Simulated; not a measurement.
# BSiHO (triplet): correlated methods under varied settings at distance O2–Si3 = 2.017 Å, part 2 of 2

Gaussian basis; the settings change from run to run. Earlier steps stand in the parts before.

### Step 5. BCCD on UHF/6-31G*

Contents of in.yaml:

```yaml
crystal:
  periodic: [false, false, false]
  atoms:
    - {symbol: B, position_ang: [0.000011, -0.292656, 0.945536]}
    - {symbol: O, position_ang: [-0.000019, -0.174672, -0.350356]}
    - {symbol: Si, position_ang: [0.000006, -0.105724, -2.366178]}
    - {symbol: H, position_ang: [0.000003, 0.573051, 1.770999]}
basis:
  gaussian: {orbitals: "6-31G*"}
magnetization: {spin_polarized: true, initial_magnetization: 2}
correlation: {method: bccd, electrons: outside_noble_gas}
output: {forces: true}
```

On the command line:

```console
$ dft run in.yaml --threads 1 --pin off --events-out ev --progress --plain --max-ram 2393MiB
```

Log:

```text
Functional definition: HF
  name "HF"
  cite "Fock, Z. Phys. 61, 126 (1930) doi:10.1007/BF01340294"
  parent pbe
  exchange = exact_x
  correlation = 0
464 factors; integrals over basis functions are off by at most 1.1e-3 eV
mean field evaluation 1: about -10581.2470 eV, gradient 2.3e1 eV
mean field evaluation 2: about -10581.2794 eV, gradient 2.3e1 eV
mean field evaluation 4: about -10583.8339 eV, gradient 2.8e0 eV
mean field evaluation 8: about -10584.0811 eV, gradient 2.6e-1 eV
mean field evaluation 16: about -10584.0839 eV, gradient 3.7e-2 eV
mean field evaluation 32: about -10583.9320 eV, gradient 1.4e0 eV
mean field evaluation 64: about -10584.0831 eV, gradient 4.8e-5 eV
mean field evaluation 96: about -10584.0812 eV, gradient 3.0e-1 eV
mean field evaluation 128: about -10580.1046 eV, gradient 2.4e1 eV
mean field evaluation 160: about -10583.8490 eV, gradient 1.7e0 eV
mean field evaluation 192: about -10584.0908 eV, gradient 2.0e-4 eV
mean field evaluation 224: about -10581.2826 eV, gradient 1.5e-4 eV
mean field evaluation 256: about -10577.9376 eV, gradient 1.3e1 eV
mean field evaluation 288: about -10581.1529 eV, gradient 6.2e-1 eV
mean field evaluation 320: about -10581.3887 eV, gradient 2.1e0 eV
mean field evaluation 352: about -10583.1485 eV, gradient 2.2e0 eV
mean field evaluation 384: about -10581.2822 eV, gradient 8.3e-2 eV
mean field evaluation 416: about -10581.4944 eV, gradient 3.3e-2 eV
mean field evaluation 448: about -10581.5345 eV, gradient 3.0e-3 eV
mean field evaluation 480: about -10583.8248 eV, gradient 2.1e0 eV
mean field evaluation 512: about -10582.7906 eV, gradient 8.8e-2 eV
mean field evaluation 544: about -10580.4320 eV, gradient 1.0e1 eV
mean field evaluation 576: about -10581.5345 eV, gradient 2.8e-3 eV
mean field evaluation 608: about -10581.4945 eV, gradient 3.2e-3 eV
mean field evaluation 640: about -10584.0149 eV, gradient 1.2e0 eV
mean field evaluation 672: about -10580.3555 eV, gradient 8.4e-2 eV
mean field evaluation 704: about -10584.0933 eV, gradient 8.5e-4 eV
mean field evaluation 736: about -10581.4882 eV, gradient 2.4e-1 eV
mean field evaluation 768: about -10581.4887 eV, gradient 3.3e0 eV
mean field evaluation 800: about -10580.8599 eV, gradient 1.3e1 eV
mean field evaluation 832: about -10584.0831 eV, gradient 5.5e-6 eV
mean field -10584.09328509 eV, -388.9582540709 hartree, gradient 2.8e-6 eV, S^2 2.043288; 17 other end points of the search recorded, 0 dependent functions left out
determinant -10584.09328509 eV, -388.9582540709 hartree, with singles and doubles -10593.13643018 eV, -389.2905835233 hartree
determinant -10584.09083941 eV, -388.9581641938 hartree, with singles and doubles -10593.23596102 eV, -389.2942412141 hartree
determinant -10584.08311128 eV, -388.9578801903 hartree, with singles and doubles -10593.20096922 eV, -389.2929552893 hartree
determinant -10583.87786669 eV, -388.9503375909 hartree, with singles and doubles -10592.49582988 eV, -389.2670418964 hartree
determinant -10582.79072577 eV, -388.9103858990 hartree, with singles and doubles -10592.01811141 eV, -389.2494860665 hartree
determinant -10581.53451490 eV, -388.8642210007 hartree, with singles and doubles -10590.35607367 eV, -389.1884073064 hartree
determinant -10581.49447880 eV, -388.8627497015 hartree, with singles and doubles -10590.79401173 eV, -389.2045012330 hartree
determinant -10581.28255394 eV, -388.8549616062 hartree, with singles and doubles -10590.64057902 eV, -389.1988626851 hartree
determinant -10581.15069481 eV, -388.8501158727 hartree, with singles and doubles -10589.04010635 eV, -389.1400463992 hartree
determinant -10584.09328509 eV, -388.9582540709 hartree, with singles and doubles -10593.18932023 eV, -389.2925271967 hartree
determinant -10584.09083941 eV, -388.9581641938 hartree, with singles and doubles -10593.24260880 eV, -389.2944855157 hartree
determinant -10584.08311128 eV, -388.9578801903 hartree, with singles and doubles -10593.22533050 eV, -389.2938505497 hartree
7 core orbitals not correlated: weight in the atoms' cores, before any rotation towards them, 1.000 or more for the frozen orbitals, at most 0.000 for the correlated occupied ones
reference -10584.09083941 eV, -388.9581641938 hartree; 8, 6 occupied and 36, 38 virtual orbitals, 464 factors
second order -8.37796254 eV of doubles, -0.00000000 eV of singles
cycle   1  -9.07853804 eV  change    7.3e-2 eV  update   2.5e-2
cycle   2  -9.09957240 eV  change   -2.1e-2 eV  update   8.2e-3
cycle   3  -9.09486093 eV  change    4.7e-3 eV  update   5.4e-3
cycle   4  -9.08934520 eV  change    5.5e-3 eV  update   3.0e-3
cycle   5  -9.09255350 eV  change   -3.2e-3 eV  update   2.1e-3
cycle   6  -9.09250335 eV  change    5.0e-5 eV  update   1.5e-3
cycle   7  -9.09199788 eV  change    5.1e-4 eV  update   1.1e-3
cycle   8  -9.09190360 eV  change    9.4e-5 eV  update   8.2e-4
cycle   9  -9.09160881 eV  change    2.9e-4 eV  update   4.6e-4
cycle  10  -9.09148969 eV  change    1.2e-4 eV  update   2.6e-4
cycle  11  -9.09148284 eV  change    6.8e-6 eV  update   1.2e-4
cycle  12  -9.09142517 eV  change    5.8e-5 eV  update   6.2e-5
cycle  13  -9.09142612 eV  change   -9.5e-7 eV  update   2.9e-5
cycle  14  -9.09142635 eV  change   -2.3e-7 eV  update   1.4e-5
cycle  15  -9.09142422 eV  change    2.1e-6 eV  update   7.0e-6
cycle  16  -9.09142785 eV  change   -3.6e-6 eV  update   3.6e-6
cycle  17  -9.09142692 eV  change    9.3e-7 eV  update   2.1e-6
cycle  18  -9.09142684 eV  change    8.3e-8 eV  update   1.0e-6
cycle  19  -9.09142711 eV  change   -2.7e-7 eV  update   5.4e-7
cycle  20  -9.09142704 eV  change    7.1e-8 eV  update   2.8e-7
cycle  21  -9.09142702 eV  change    1.4e-8 eV  update   1.6e-7
WARN: the results are in doubt because among natural orbitals full CI differs from the method by -0.137 eV
the calculation of the forces begins
Total energy: -10593.18226643 eV, -389.2922679745 hartree
Atom 0 at     0.000011    -0.292656     0.945536 Å, force    -0.000138     1.775265    -3.858324 eV/Å
Atom 1 at    -0.000019    -0.174672    -0.350356 Å, force     0.000131    -1.029023     1.966293 eV/Å
Atom 2 at     0.000006    -0.105724    -2.366178 Å, force    -0.000023    -0.058356     1.342122 eV/Å
Atom 3 at     0.000003     0.573051     1.770999 Å, force     0.000029    -0.687886     0.549909 eV/Å
Dipole moment:     0.000008    -0.013965     0.576317 e Å
In doubt: among natural orbitals full CI differs from the method by -0.137 eV
```

Run time: 57 s. Hardware: 1 thread of Intel Xeon at 2.50GHz, shared host.

From the report: ⟨S²⟩ of the determinant 2.184 (pure triplet: 2.00); correlation -9.0914 eV; largest double amplitude 0.07. The program marks this result as in doubt; its last lines say why.

### Step 6. MP2 on UHF/STO-3G

Edit in.yaml of step 5 so:

```diff
@@ -8,5 +8,5 @@
 basis:
-  gaussian: {orbitals: "6-31G*"}
+  gaussian: {orbitals: STO-3G}
 magnetization: {spin_polarized: true, initial_magnetization: 2}
-correlation: {method: bccd, electrons: outside_noble_gas}
+correlation: {method: mp2, electrons: all}
 output: {forces: true}
```

The command is unchanged.

Log:

```text
Functional definition: HF
  name "HF"
  cite "Fock, Z. Phys. 61, 126 (1930) doi:10.1007/BF01340294"
  parent pbe
  exchange = exact_x
  correlation = 0
242 factors; integrals over basis functions are off by at most 5.0e-5 eV
mean field evaluation 1: about -10453.8050 eV, gradient 1.5e1 eV
mean field evaluation 2: about -10453.8683 eV, gradient 1.5e1 eV
mean field evaluation 4: about -10456.0349 eV, gradient 2.5e0 eV
mean field evaluation 8: about -10456.2220 eV, gradient 1.7e-1 eV
mean field evaluation 16: about -10456.0523 eV, gradient 1.5e0 eV
mean field evaluation 32: about -10456.1556 eV, gradient 9.6e-1 eV
mean field evaluation 64: about -10455.8786 eV, gradient 3.5e0 eV
mean field evaluation 96: about -10455.9172 eV, gradient 5.2e0 eV
mean field -10456.26992996 eV, -384.2608324117 hartree, gradient 2.0e-6 eV, S^2 2.391146; 16 other end points of the search recorded, 0 dependent functions left out
reference -10456.26992996 eV, -384.2608324117 hartree; 15, 13 occupied and 5, 7 virtual orbitals, 242 factors
second order -3.02640299 eV of doubles, -0.00000000 eV of singles
the calculation of the forces begins
Total energy: -10459.29633295 eV, -384.3720506702 hartree
Atom 0 at     0.000011    -0.292656     0.945536 Å, force    -0.000244     2.602264    -7.387735 eV/Å
Atom 1 at    -0.000019    -0.174672    -0.350356 Å, force     0.000291    -1.502988     0.550677 eV/Å
Atom 2 at     0.000006    -0.105724    -2.366178 Å, force    -0.000088    -0.134925     6.460730 eV/Å
Atom 3 at     0.000003     0.573051     1.770999 Å, force     0.000041    -0.964351     0.376329 eV/Å
Dipole moment:     0.000007    -0.044489    -0.549635 e Å
```

It took 1.9 s on 1 thread of Intel Xeon at 2.50GHz, shared host.

From the report: ⟨S²⟩ of the determinant 2.391 (pure triplet: 2.00).

### Step 7. CCSD(T) on UHF/cc-pVDZ

Edit in.yaml of step 6 so:

```diff
@@ -8,5 +8,5 @@
 basis:
-  gaussian: {orbitals: STO-3G}
+  gaussian: {orbitals: cc-pVDZ}
 magnetization: {spin_polarized: true, initial_magnetization: 2}
-correlation: {method: mp2, electrons: all}
-output: {forces: true}
+correlation: {method: ccsd_t, electrons: all}
+scf: {lower_state_search: off}
```

Same command.

Log:

```text
Functional definition: HF
  name "HF"
  cite "Fock, Z. Phys. 61, 126 (1930) doi:10.1007/BF01340294"
  parent pbe
  exchange = exact_x
  correlation = 0
these checks for a lower state are left out or cut short: stability, starts, cluster_reference, orbital_swaps, neighbouring_geometries, increment
488 factors; integrals over basis functions are off by at most 9.0e-4 eV
mean field evaluation 1: about -10581.8516 eV, gradient 2.3e1 eV
mean field evaluation 2: about -10581.9223 eV, gradient 2.3e1 eV
mean field evaluation 4: about -10584.6415 eV, gradient 2.9e0 eV
mean field evaluation 8: about -10584.8358 eV, gradient 2.7e-1 eV
mean field evaluation 16: about -10584.8384 eV, gradient 2.5e-6 eV
mean field -10584.83835769 eV, -388.9856349839 hartree, gradient 2.5e-6 eV, S^2 2.037425; 0 other end points of the search recorded, 0 dependent functions left out
reference -10584.83835769 eV, -388.9856349839 hartree; 15, 13 occupied and 36, 38 virtual orbitals, 488 factors
second order -8.83370332 eV of doubles, -0.00000000 eV of singles
cycle   1  -8.97808723 eV  change   -1.4e-1 eV  update   1.4e-1
cycle   2  -9.40324789 eV  change   -4.3e-1 eV  update   5.8e-2
cycle   3  -9.59767050 eV  change   -1.9e-1 eV  update   5.4e-2
cycle   4  -9.62631706 eV  change   -2.9e-2 eV  update   3.6e-2
cycle   5  -9.66364891 eV  change   -3.7e-2 eV  update   2.9e-2
cycle   6  -9.72282206 eV  change   -5.9e-2 eV  update   1.8e-2
cycle   7  -9.72243009 eV  change    3.9e-4 eV  update   7.6e-3
cycle   8  -9.72763601 eV  change   -5.2e-3 eV  update   3.7e-3
cycle   9  -9.73070741 eV  change   -3.1e-3 eV  update   1.9e-3
cycle  10  -9.72882763 eV  change    1.9e-3 eV  update   9.8e-4
cycle  11  -9.72945261 eV  change   -6.2e-4 eV  update   5.6e-4
cycle  12  -9.73002303 eV  change   -5.7e-4 eV  update   2.7e-4
cycle  13  -9.72969484 eV  change    3.3e-4 eV  update   1.3e-4
cycle  14  -9.72983171 eV  change   -1.4e-4 eV  update   6.1e-5
cycle  15  -9.72986237 eV  change   -3.1e-5 eV  update   3.1e-5
cycle  16  -9.72987255 eV  change   -1.0e-5 eV  update   1.6e-5
perturbative correction -0.43793313 eV, -0.0160937455 hartree
Total energy: -10595.00616336 eV, -389.3592949504 hartree
Checks for a lower state left out: stability, starts, cluster_reference, orbital_swaps, neighbouring_geometries, increment
```

Run time: 15 s. Hardware: 1 thread of Intel Xeon at 2.50GHz, shared host.

From the report: ⟨S²⟩ of the determinant 2.037 (pure triplet: 2.00); correlation -10.1678 eV; T1 0.067; largest double amplitude 0.05.

### Step 8. The runs in one table

 † marks a result that the program doubts.

| level | correlated | functions | energy (eV) | time |
| --- | --- | --- | --- | --- |
| MP2 on UHF/cc-pVDZ | outside noble gas | 51 | -10593.3982 | 1.2 s |
| CCSD on ROHF/6-31G † | outside noble gas | 33 | -10589.2467 | 14 s |
| MRCISD+Q(relaxed)(6,6)/STO-3G (excited root 1 of an average) † | valence | 20 | -10459.4811 | 29 s |
| BCCD on UHF/6-31G* † | outside noble gas | 51 | -10593.1823 | 57 s |
| MP2 on UHF/STO-3G | all | 20 | -10459.2963 | 1.9 s |
| CCSD(T) on UHF/cc-pVDZ | all | 51 | -10595.0062 | 15 s |

### Step 9. Outcome

What follows sums up all 2 parts.

```
quantity                       value
    runs                           6
quickest   MP2 on UHF/cc-pVDZ, 1.2 s
 slowest  BCCD on UHF/6-31G* †, 57 s
```

**Reading.** Total energies in different bases, with other cores or another treatment of relativity can't be set against each other. BCCD on UHF/6-31G* † took 49 times as long as MP2 on UHF/cc-pVDZ; the jobs differ in more than the method.
